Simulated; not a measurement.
# MgNH (triplet): B3LYP, wB97X-V, wB97M-V, B2PLYP over a scan of the angle Mg2–N1–H3, 6-31G, part 2 of 3

Gaussian basis; 6-31G, all electrons in the functionals, frozen cores in the correlation of double hybrids and RPA.

## Step 16: wB97M-V, 70.5°

Contents of in.yaml:

```yaml
crystal:
  periodic: [false, false, false]
  atoms:
    - {symbol: N, position_ang: [-0.971043, 0.000000, 0.656350]}
    - {symbol: Mg, position_ang: [0.565632, 0.000000, -0.429664]}
    - {symbol: H, position_ang: [-0.145418, 0.000000, 1.239844]}
basis:
  gaussian: {orbitals: 6-31G}
magnetization: {spin_polarized: true, initial_magnetization: 2}
hamiltonian: {xc: {name: wB97M-V}}
output: {forces: true, orbitals: {seedname: orbitals}}
```

Started as:

```
> dft run in.yaml --threads 1 --pin off --events-out ev --progress --plain --max-ram 2393MiB
```

The program printed:

```text
Functional definition: wB97M-V
  name "wB97M-V"
  cite "Mardirossian & Head-Gordon, J. Chem. Phys. 144, 214110 (2016) doi:10.1063/1.4952647"
  cite "Becke, J. Chem. Phys. 107, 8554 (1997) doi:10.1063/1.475007"
  cite "Vydrov & Van Voorhis, J. Chem. Phys. 133, 244103 (2010) doi:10.1063/1.3521275"
  # Of w^i u^j: cxij and so on, Table III.
  parameter omega = 0.3/bohr
  parameter cx = 0.15
  parameter cx01 = 1.007
  parameter cx10 = 0.259
  parameter css00 = 0.443
  parameter css04 = -1.437
  parameter css10 = -4.535
  parameter css20 = -3.390
  parameter css43 = 4.278
  parameter cos00 = 1.000
  parameter cos10 = 1.358
  parameter cos20 = 2.924
  parameter cos21 = -8.812
  parameter cos60 = -1.390
  parameter cos61 = 9.142
  parameter b = 6.0
  parameter c = 0.01
  gx(w, u) = 1 - cx + cx01*u + cx10*w
  gss(w, u) = css00 + css04*u^4 + css10*w + css20*w^2 + css43*w^4*u^3
  gos(w, u) = cos00 + cos10*w + (cos20 + cos21*u)*w^2 + (cos60 + cos61*u)*w^6
  exchange = spin_sum(e_x_unif_sr(omega)*gx(b97_w, b97_u_x)) + cx*exact_x_sr(omega) + exact_x_lr(omega)
  correlation = spin_sum(e_c_pw_mod_same_spin*gss(b97_w, b97_u_same))
      + integral(e_c_pw_mod_opposite_spin*gos(b97_w_opposite, b97_u_opposite)) + vv10(b, c)
297 factors; integrals over basis functions are off by at most 2.3e-4 eV
116 factors; integrals over basis functions are off by at most 5.3e-5 eV
mean field evaluation 1: about -6941.7529 eV, gradient 2.4e1 eV
mean field evaluation 2: about -6940.5816 eV, gradient 2.9e1 eV
mean field evaluation 4: about -6945.0031 eV, gradient 3.7e-1 eV
mean field evaluation 8: about -6945.0788 eV, gradient 1.1e-1 eV
mean field evaluation 16: about -6945.0794 eV, gradient 2.3e-4 eV
mean field -6945.07939525 eV, -255.2269602314 hartree, gradient 5.7e-5 eV, S^2 2.008201; 1 other end points of the search recorded, 0 dependent functions left out
the calculation of the forces begins
reference -6945.07943797 eV, -255.2269618015 hartree; 11, 9 occupied and 13, 15 virtual orbitals, 297 factors
Total energy: -6945.07943797 eV, -255.2269618015 hartree
Atom 0 at    -0.971043     0.000000     0.656350 Å, force    -2.969484     0.000000    -0.160454 eV/Å
Atom 1 at     0.565632     0.000000    -0.429664 Å, force     2.279767    -0.000000    -3.102281 eV/Å
Atom 2 at    -0.145418     0.000000     1.239844 Å, force     0.689718     0.000000     3.262735 eV/Å
Dipole moment:     0.561559     0.000000    -0.211688 e Å
```

Run time: 4.1 s. Hardware: 1 thread of Intel Xeon at 2.60GHz, shared host.

From the report: ⟨S²⟩ of the determinant 2.008 (pure triplet: 2.00).

## Step 17: wB97M-V, 84.9°

Contents of in.yaml:

```yaml
crystal:
  periodic: [false, false, false]
  atoms:
    - {symbol: N, position_ang: [-0.877374, 0.000000, 0.767573]}
    - {symbol: Mg, position_ang: [0.511070, 0.000000, -0.502474]}
    - {symbol: H, position_ang: [-0.131391, 0.000000, 1.449944]}
basis:
  gaussian: {orbitals: 6-31G}
magnetization: {spin_polarized: true, initial_magnetization: 2}
hamiltonian: {xc: {name: wB97M-V}}
output: {forces: true, orbitals: {seedname: orbitals}}
```

The command is unchanged.

The program printed:

```text
Functional definition: wB97M-V
  name "wB97M-V"
  cite "Mardirossian & Head-Gordon, J. Chem. Phys. 144, 214110 (2016) doi:10.1063/1.4952647"
  cite "Becke, J. Chem. Phys. 107, 8554 (1997) doi:10.1063/1.475007"
  cite "Vydrov & Van Voorhis, J. Chem. Phys. 133, 244103 (2010) doi:10.1063/1.3521275"
  # Of w^i u^j: cxij and so on, Table III.
  parameter omega = 0.3/bohr
  parameter cx = 0.15
  parameter cx01 = 1.007
  parameter cx10 = 0.259
  parameter css00 = 0.443
  parameter css04 = -1.437
  parameter css10 = -4.535
  parameter css20 = -3.390
  parameter css43 = 4.278
  parameter cos00 = 1.000
  parameter cos10 = 1.358
  parameter cos20 = 2.924
  parameter cos21 = -8.812
  parameter cos60 = -1.390
  parameter cos61 = 9.142
  parameter b = 6.0
  parameter c = 0.01
  gx(w, u) = 1 - cx + cx01*u + cx10*w
  gss(w, u) = css00 + css04*u^4 + css10*w + css20*w^2 + css43*w^4*u^3
  gos(w, u) = cos00 + cos10*w + (cos20 + cos21*u)*w^2 + (cos60 + cos61*u)*w^6
  exchange = spin_sum(e_x_unif_sr(omega)*gx(b97_w, b97_u_x)) + cx*exact_x_sr(omega) + exact_x_lr(omega)
  correlation = spin_sum(e_c_pw_mod_same_spin*gss(b97_w, b97_u_same))
      + integral(e_c_pw_mod_opposite_spin*gos(b97_w_opposite, b97_u_opposite)) + vv10(b, c)
297 factors; integrals over basis functions are off by at most 2.5e-4 eV
116 factors; integrals over basis functions are off by at most 5.2e-5 eV
mean field evaluation 1: about -6942.3378 eV, gradient 2.4e1 eV
mean field evaluation 2: about -6941.4701 eV, gradient 2.8e1 eV
mean field evaluation 4: about -6945.4467 eV, gradient 3.5e-1 eV
mean field evaluation 8: about -6945.5195 eV, gradient 1.0e-1 eV
mean field evaluation 16: about -6945.5200 eV, gradient 2.9e-4 eV
mean field -6945.51998319 eV, -255.2431515395 hartree, gradient 4.7e-5 eV, S^2 2.008431; 1 other end points of the search recorded, 0 dependent functions left out
the calculation of the forces begins
reference -6945.52002519 eV, -255.2431530830 hartree; 11, 9 occupied and 13, 15 virtual orbitals, 297 factors
Total energy: -6945.52002519 eV, -255.2431530830 hartree
Atom 0 at    -0.877374     0.000000     0.767573 Å, force    -2.414440     0.000000     0.167244 eV/Å
Atom 1 at     0.511070     0.000000    -0.502474 Å, force     1.748716    -0.000000    -2.555680 eV/Å
Atom 2 at    -0.131391     0.000000     1.449944 Å, force     0.665724     0.000000     2.388436 eV/Å
Dipole moment:     0.509698    -0.000000    -0.193616 e Å
```

It took 5.5 s on 1 thread of Intel Xeon at 2.60GHz, shared host.

From the report: ⟨S²⟩ of the determinant 2.008 (pure triplet: 2.00).

## Step 18: wB97M-V, 107.3°

Contents of in.yaml:

```yaml
crystal:
  periodic: [false, false, false]
  atoms:
    - {symbol: N, position_ang: [-0.704780, 0.000000, 0.915942]}
    - {symbol: Mg, position_ang: [0.410534, 0.000000, -0.599600]}
    - {symbol: H, position_ang: [-0.105544, 0.000000, 1.730213]}
basis:
  gaussian: {orbitals: 6-31G}
magnetization: {spin_polarized: true, initial_magnetization: 2}
hamiltonian: {xc: {name: wB97M-V}}
output: {orbitals: {seedname: orbitals}}
```

Launched as before.

The program printed (excerpt; [...] marks lines left out):

```text
Functional definition: wB97M-V
  name "wB97M-V"
  cite "Mardirossian & Head-Gordon, J. Chem. Phys. 144, 214110 (2016) doi:10.1063/1.4952647"
  cite "Becke, J. Chem. Phys. 107, 8554 (1997) doi:10.1063/1.475007"
  cite "Vydrov & Van Voorhis, J. Chem. Phys. 133, 244103 (2010) doi:10.1063/1.3521275"
  # Of w^i u^j: cxij and so on, Table III.
[...]
  gx(w, u) = 1 - cx + cx01*u + cx10*w
[...]
297 factors; integrals over basis functions are off by at most 2.9e-4 eV
116 factors; integrals over basis functions are off by at most 5.2e-5 eV
[...]
mean field -6945.88417552 eV, -255.2565353609 hartree, gradient 2.4e-5 eV, S^2 2.008849; 1 other end points of the search recorded, 0 dependent functions left out
reference -6945.88421419 eV, -255.2565367822 hartree; 11, 9 occupied and 13, 15 virtual orbitals, 297 factors
Total energy: -6945.88421419 eV, -255.2565367822 hartree
```

Wall time 5 s (1 thread of Intel Xeon at 2.60GHz, shared host).

From the report: ⟨S²⟩ of the determinant 2.009 (pure triplet: 2.00).

## Step 19: wB97M-V, 124.9°

Contents of in.yaml:

```yaml
crystal:
  periodic: [false, false, false]
  atoms:
    - {symbol: N, position_ang: [-0.549971, 0.000000, 1.008282]}
    - {symbol: Mg, position_ang: [0.320358, 0.000000, -0.660048]}
    - {symbol: H, position_ang: [-0.082361, 0.000000, 1.904642]}
basis:
  gaussian: {orbitals: 6-31G}
magnetization: {spin_polarized: true, initial_magnetization: 2}
hamiltonian: {xc: {name: wB97M-V}}
output: {orbitals: {seedname: orbitals}}
```

The command is unchanged.

The program printed (excerpt; [...] marks lines left out):

```text
Functional definition: wB97M-V
  name "wB97M-V"
  cite "Mardirossian & Head-Gordon, J. Chem. Phys. 144, 214110 (2016) doi:10.1063/1.4952647"
  cite "Becke, J. Chem. Phys. 107, 8554 (1997) doi:10.1063/1.475007"
  cite "Vydrov & Van Voorhis, J. Chem. Phys. 133, 244103 (2010) doi:10.1063/1.3521275"
  # Of w^i u^j: cxij and so on, Table III.
[...]
  gx(w, u) = 1 - cx + cx01*u + cx10*w
[...]
297 factors; integrals over basis functions are off by at most 3.0e-4 eV
116 factors; integrals over basis functions are off by at most 5.3e-5 eV
[...]
mean field -6946.02659468 eV, -255.2617691687 hartree, gradient 2.7e-5 eV, S^2 2.008352; 1 other end points of the search recorded, 0 dependent functions left out
reference -6946.02663203 eV, -255.2617705413 hartree; 11, 9 occupied and 13, 15 virtual orbitals, 297 factors
Total energy: -6946.02663203 eV, -255.2617705413 hartree
```

It took 4.9 s on 1 thread of Intel Xeon at 2.60GHz, shared host.

From the report: ⟨S²⟩ of the determinant 2.008 (pure triplet: 2.00).

## Step 20: wB97M-V, 141.7°

Contents of in.yaml:

```yaml
crystal:
  periodic: [false, false, false]
  atoms:
    - {symbol: N, position_ang: [-0.316309, 0.000000, 0.274173]}
    - {symbol: Mg, position_ang: [0.300968, 0.000000, -1.503400]}
    - {symbol: H, position_ang: [0.015341, 0.000000, 1.229227]}
basis:
  gaussian: {orbitals: 6-31G}
magnetization: {spin_polarized: true, initial_magnetization: 2}
hamiltonian: {xc: {name: wB97M-V}}
output: {forces: true, orbitals: {seedname: orbitals}}
```

Launched as before.

The program printed:

```text
Functional definition: wB97M-V
  name "wB97M-V"
  cite "Mardirossian & Head-Gordon, J. Chem. Phys. 144, 214110 (2016) doi:10.1063/1.4952647"
  cite "Becke, J. Chem. Phys. 107, 8554 (1997) doi:10.1063/1.475007"
  cite "Vydrov & Van Voorhis, J. Chem. Phys. 133, 244103 (2010) doi:10.1063/1.3521275"
  # Of w^i u^j: cxij and so on, Table III.
  parameter omega = 0.3/bohr
  parameter cx = 0.15
  parameter cx01 = 1.007
  parameter cx10 = 0.259
  parameter css00 = 0.443
  parameter css04 = -1.437
  parameter css10 = -4.535
  parameter css20 = -3.390
  parameter css43 = 4.278
  parameter cos00 = 1.000
  parameter cos10 = 1.358
  parameter cos20 = 2.924
  parameter cos21 = -8.812
  parameter cos60 = -1.390
  parameter cos61 = 9.142
  parameter b = 6.0
  parameter c = 0.01
  gx(w, u) = 1 - cx + cx01*u + cx10*w
  gss(w, u) = css00 + css04*u^4 + css10*w + css20*w^2 + css43*w^4*u^3
  gos(w, u) = cos00 + cos10*w + (cos20 + cos21*u)*w^2 + (cos60 + cos61*u)*w^6
  exchange = spin_sum(e_x_unif_sr(omega)*gx(b97_w, b97_u_x)) + cx*exact_x_sr(omega) + exact_x_lr(omega)
  correlation = spin_sum(e_c_pw_mod_same_spin*gss(b97_w, b97_u_same))
      + integral(e_c_pw_mod_opposite_spin*gos(b97_w_opposite, b97_u_opposite)) + vv10(b, c)
296 factors; integrals over basis functions are off by at most 3.1e-4 eV
116 factors; integrals over basis functions are off by at most 5.3e-5 eV
mean field evaluation 1: about -6942.9299 eV, gradient 2.4e1 eV
mean field evaluation 2: about -6942.2540 eV, gradient 2.7e1 eV
mean field evaluation 4: about -6946.0103 eV, gradient 3.9e-1 eV
mean field evaluation 8: about -6946.0902 eV, gradient 1.0e-1 eV
mean field evaluation 16: about -6946.0910 eV, gradient 4.8e-4 eV
mean field -6946.09099927 eV, -255.2641359937 hartree, gradient 1.3e-5 eV, S^2 2.006914; 1 other end points of the search recorded, 0 dependent functions left out
the calculation of the forces begins
reference -6946.09103620 eV, -255.2641373508 hartree; 11, 9 occupied and 13, 15 virtual orbitals, 296 factors
Total energy: -6946.09103620 eV, -255.2641373508 hartree
Atom 0 at    -0.316309     0.000000     0.274173 Å, force    -0.309527    -0.000000     0.294873 eV/Å
Atom 1 at     0.300968     0.000000    -1.503400 Å, force     0.238521    -0.000000    -0.904618 eV/Å
Atom 2 at     0.015341     0.000000     1.229227 Å, force     0.071006     0.000000     0.609745 eV/Å
Dipole moment:     0.272356     0.000000    -0.153851 e Å
```

Wall time 5.5 s (1 thread of Intel Xeon at 2.60GHz, shared host).

From the report: ⟨S²⟩ of the determinant 2.007 (pure triplet: 2.00).

## Step 21: wB97M-V, 156.8°

Contents of in.yaml:

```yaml
crystal:
  periodic: [false, false, false]
  atoms:
    - {symbol: N, position_ang: [-0.193886, 0.000000, 0.284305]}
    - {symbol: Mg, position_ang: [0.184482, 0.000000, -1.558961]}
    - {symbol: H, position_ang: [0.009404, 0.000000, 1.274656]}
basis:
  gaussian: {orbitals: 6-31G}
magnetization: {spin_polarized: true, initial_magnetization: 2}
hamiltonian: {xc: {name: wB97M-V}}
output: {orbitals: {seedname: orbitals}}
```

Launched as before.

The program printed (excerpt; [...] marks lines left out):

```text
Functional definition: wB97M-V
  name "wB97M-V"
  cite "Mardirossian & Head-Gordon, J. Chem. Phys. 144, 214110 (2016) doi:10.1063/1.4952647"
  cite "Becke, J. Chem. Phys. 107, 8554 (1997) doi:10.1063/1.475007"
  cite "Vydrov & Van Voorhis, J. Chem. Phys. 133, 244103 (2010) doi:10.1063/1.3521275"
  # Of w^i u^j: cxij and so on, Table III.
[...]
  gx(w, u) = 1 - cx + cx01*u + cx10*w
[...]
296 factors; integrals over basis functions are off by at most 3.0e-4 eV
116 factors; integrals over basis functions are off by at most 5.1e-5 eV
[...]
mean field -6946.11322235 eV, -255.2649526769 hartree, gradient 7.9e-7 eV, S^2 2.005404; 1 other end points of the search recorded, 0 dependent functions left out
reference -6946.11325940 eV, -255.2649540381 hartree; 11, 9 occupied and 13, 15 virtual orbitals, 296 factors
Total energy: -6946.11325940 eV, -255.2649540381 hartree
```

Run time: 6 s. Hardware: 1 thread of Intel Xeon at 2.60GHz, shared host.

From the report: ⟨S²⟩ of the determinant 2.005 (pure triplet: 2.00).

## Step 22: wB97M-V, 180.0°

Contents of in.yaml:

```yaml
crystal:
  periodic: [false, false, false]
  atoms:
    - {symbol: N, position_ang: [0.000000, 0.000000, 0.290233]}
    - {symbol: Mg, position_ang: [0.000000, 0.000000, -1.591467]}
    - {symbol: H, position_ang: [0.000000, 0.000000, 1.301233]}
basis:
  gaussian: {orbitals: 6-31G}
magnetization: {spin_polarized: true, initial_magnetization: 2}
hamiltonian: {xc: {name: wB97M-V}}
output: {forces: true, orbitals: {seedname: orbitals}}
```

Launched as before.

The program printed:

```text
Functional definition: wB97M-V
  name "wB97M-V"
  cite "Mardirossian & Head-Gordon, J. Chem. Phys. 144, 214110 (2016) doi:10.1063/1.4952647"
  cite "Becke, J. Chem. Phys. 107, 8554 (1997) doi:10.1063/1.475007"
  cite "Vydrov & Van Voorhis, J. Chem. Phys. 133, 244103 (2010) doi:10.1063/1.3521275"
  # Of w^i u^j: cxij and so on, Table III.
  parameter omega = 0.3/bohr
  parameter cx = 0.15
  parameter cx01 = 1.007
  parameter cx10 = 0.259
  parameter css00 = 0.443
  parameter css04 = -1.437
  parameter css10 = -4.535
  parameter css20 = -3.390
  parameter css43 = 4.278
  parameter cos00 = 1.000
  parameter cos10 = 1.358
  parameter cos20 = 2.924
  parameter cos21 = -8.812
  parameter cos60 = -1.390
  parameter cos61 = 9.142
  parameter b = 6.0
  parameter c = 0.01
  gx(w, u) = 1 - cx + cx01*u + cx10*w
  gss(w, u) = css00 + css04*u^4 + css10*w + css20*w^2 + css43*w^4*u^3
  gos(w, u) = cos00 + cos10*w + (cos20 + cos21*u)*w^2 + (cos60 + cos61*u)*w^6
  exchange = spin_sum(e_x_unif_sr(omega)*gx(b97_w, b97_u_x)) + cx*exact_x_sr(omega) + exact_x_lr(omega)
  correlation = spin_sum(e_c_pw_mod_same_spin*gss(b97_w, b97_u_same))
      + integral(e_c_pw_mod_opposite_spin*gos(b97_w_opposite, b97_u_opposite)) + vv10(b, c)
296 factors; integrals over basis functions are off by at most 2.7e-4 eV
116 factors; integrals over basis functions are off by at most 4.9e-5 eV
mean field evaluation 1: about -6942.8018 eV, gradient 2.5e1 eV
mean field evaluation 2: about -6942.4738 eV, gradient 2.7e1 eV
mean field evaluation 4: about -6946.0420 eV, gradient 3.7e-1 eV
mean field evaluation 8: about -6946.1203 eV, gradient 3.3e-2 eV
mean field evaluation 16: about -6946.1203 eV, gradient 1.0e-4 eV
mean field -6946.12033490 eV, -255.2652140581 hartree, gradient 2.0e-5 eV, S^2 2.004255; 0 other end points of the search recorded, 0 dependent functions left out
the calculation of the forces begins
reference -6946.12037228 eV, -255.2652154320 hartree; 11, 9 occupied and 13, 15 virtual orbitals, 296 factors
Total energy: -6946.12037228 eV, -255.2652154320 hartree
Atom 0 at     0.000000     0.000000     0.290233 Å, force     0.000000     0.000000    -0.138981 eV/Å
Atom 1 at     0.000000     0.000000    -1.591467 Å, force     0.000000    -0.000000    -0.091519 eV/Å
Atom 2 at     0.000000     0.000000     1.301233 Å, force    -0.000000    -0.000000     0.230500 eV/Å
Dipole moment:     0.000000     0.000000    -0.178433 e Å
```

Run time: 4 s. Hardware: 1 thread of Intel Xeon at 2.60GHz, shared host.

From the report: ⟨S²⟩ of the determinant 2.004 (pure triplet: 2.00).

## Step 23: B2PLYP, 70.5°

Contents of in.yaml:

```yaml
crystal:
  periodic: [false, false, false]
  atoms:
    - {symbol: N, position_ang: [-0.971043, 0.000000, 0.656350]}
    - {symbol: Mg, position_ang: [0.565632, 0.000000, -0.429664]}
    - {symbol: H, position_ang: [-0.145418, 0.000000, 1.239844]}
basis:
  gaussian: {orbitals: 6-31G}
magnetization: {spin_polarized: true, initial_magnetization: 2}
hamiltonian: {xc: {name: B2PLYP}}
correlation: {electrons: outside_noble_gas}
```

The command is unchanged.

The program printed (excerpt; [...] marks lines left out):

```text
Functional definition: B2PLYP
  name "B2PLYP"
  cite "Grimme, J. Chem. Phys. 124, 034108 (2006) doi:10.1063/1.2148954"
  cite "Becke, Phys. Rev. A 38, 3098 (1988) doi:10.1103/PhysRevA.38.3098"
  cite "Lee, Yang & Parr, Phys. Rev. B 37, 785 (1988) doi:10.1103/PhysRevB.37.785"
[...]
297 factors; integrals over basis functions are off by at most 2.3e-4 eV
[...]
mean field -6940.00682439 eV, -255.0405466907 hartree, gradient 3.9e-6 eV, S^2 2.011521; 2 other end points of the search recorded, 0 dependent functions left out
6 core orbitals not correlated: weight in the atoms' cores, before any rotation towards them, 1.000 or more for the frozen orbitals, at most 0.000 for the correlated occupied ones
reference -6940.00694733 eV, -255.0405512087 hartree; 5, 3 occupied and 13, 15 virtual orbitals, 297 factors
second order -3.48970387 eV of doubles, -0.00000000 eV of singles
Total energy: -6940.94916738 eV, -255.0751771568 hartree
```

It took 0.81 s on 1 thread of Intel Xeon at 2.60GHz, shared host.

From the report: ⟨S²⟩ of the determinant 2.012 (pure triplet: 2.00).

## Step 24: B2PLYP, 84.9°

Contents of in.yaml:

```yaml
crystal:
  periodic: [false, false, false]
  atoms:
    - {symbol: N, position_ang: [-0.877374, 0.000000, 0.767573]}
    - {symbol: Mg, position_ang: [0.511070, 0.000000, -0.502474]}
    - {symbol: H, position_ang: [-0.131391, 0.000000, 1.449944]}
basis:
  gaussian: {orbitals: 6-31G}
magnetization: {spin_polarized: true, initial_magnetization: 2}
hamiltonian: {xc: {name: B2PLYP}}
correlation: {electrons: outside_noble_gas}
```

Launched as before.

The program printed (excerpt; [...] marks lines left out):

```text
Functional definition: B2PLYP
  name "B2PLYP"
  cite "Grimme, J. Chem. Phys. 124, 034108 (2006) doi:10.1063/1.2148954"
  cite "Becke, Phys. Rev. A 38, 3098 (1988) doi:10.1103/PhysRevA.38.3098"
  cite "Lee, Yang & Parr, Phys. Rev. B 37, 785 (1988) doi:10.1103/PhysRevB.37.785"
[...]
297 factors; integrals over basis functions are off by at most 2.5e-4 eV
[...]
mean field -6940.46918199 eV, -255.0575380191 hartree, gradient 2.8e-6 eV, S^2 2.011752; 2 other end points of the search recorded, 0 dependent functions left out
6 core orbitals not correlated: weight in the atoms' cores, before any rotation towards them, 1.000 or more for the frozen orbitals, at most 0.000 for the correlated occupied ones
reference -6940.46930462 eV, -255.0575425257 hartree; 5, 3 occupied and 13, 15 virtual orbitals, 297 factors
second order -3.41699530 eV of doubles, -0.00000000 eV of singles
Total energy: -6941.39189335 eV, -255.0914470362 hartree
```

It took 0.84 s on 1 thread of Intel Xeon at 2.60GHz, shared host.

From the report: ⟨S²⟩ of the determinant 2.012 (pure triplet: 2.00).

## Step 25: B2PLYP, 107.3°

Contents of in.yaml:

```yaml
crystal:
  periodic: [false, false, false]
  atoms:
    - {symbol: N, position_ang: [-0.704780, 0.000000, 0.915942]}
    - {symbol: Mg, position_ang: [0.410534, 0.000000, -0.599600]}
    - {symbol: H, position_ang: [-0.105544, 0.000000, 1.730213]}
basis:
  gaussian: {orbitals: 6-31G}
magnetization: {spin_polarized: true, initial_magnetization: 2}
hamiltonian: {xc: {name: B2PLYP}}
correlation: {electrons: outside_noble_gas}
```

The command is unchanged.

The program printed (excerpt; [...] marks lines left out):

```text
Functional definition: B2PLYP
  name "B2PLYP"
  cite "Grimme, J. Chem. Phys. 124, 034108 (2006) doi:10.1063/1.2148954"
  cite "Becke, Phys. Rev. A 38, 3098 (1988) doi:10.1103/PhysRevA.38.3098"
  cite "Lee, Yang & Parr, Phys. Rev. B 37, 785 (1988) doi:10.1103/PhysRevB.37.785"
[...]
297 factors; integrals over basis functions are off by at most 2.9e-4 eV
[...]
mean field -6940.87456783 eV, -255.0724356739 hartree, gradient 9.2e-6 eV, S^2 2.012098; 3 other end points of the search recorded, 0 dependent functions left out
6 core orbitals not correlated: weight in the atoms' cores, before any rotation towards them, 1.000 or more for the frozen orbitals, at most 0.000 for the correlated occupied ones
reference -6940.87468557 eV, -255.0724400008 hartree; 5, 3 occupied and 13, 15 virtual orbitals, 297 factors
second order -3.33746875 eV of doubles, -0.00000000 eV of singles
Total energy: -6941.77580213 eV, -255.1055554236 hartree
```

Wall time 1.1 s (1 thread of Intel Xeon at 2.60GHz, shared host).

From the report: ⟨S²⟩ of the determinant 2.012 (pure triplet: 2.00).

(Continued in part 3 of 3.)
